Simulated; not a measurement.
In r²SCAN in a plane-wave PAW code, Nb in the bcc (W type) structure (Im-3m) relaxes to a = 3.302 Å.

Electronic character: metallic (no gap). Gap from r²SCAN with spin–orbit coupling: none (metallic).

An equation-of-state fit gives a bulk modulus of 172 GPa. The elastic constants imply a Debye temperature near 215 K.

Measured, for comparison: a (Å) 3.294 [static lattice; 0 K; as given in Daniel Mejia-Rodriguez, S. B. Trickey, Physical review. B. (2018), arXiv:1807.09216] against 3.302; B₀ (GPa) 173 [static lattice; 0 K; as given in Daniel Mejia-Rodriguez, S. B. Trickey, Physical review. B. (2018), arXiv:1807.09216] against 172. The calculation is for a static lattice.

The cell was relaxed with r²SCAN under the symmetry of its start. No spin polarisation was allowed. As this level gives no gap, shear constants depend on the k-mesh and smearing (Fermi–Dirac, 0.1 eV here). On the denser mesh and wider smearing of the elastic run this cell carries a stress of 0.4 GPa. Scalar-relativistic: spin–orbit coupling is off unless named, which matters more the heavier the elements.

Potentials: the later of the program's two PAW sets.
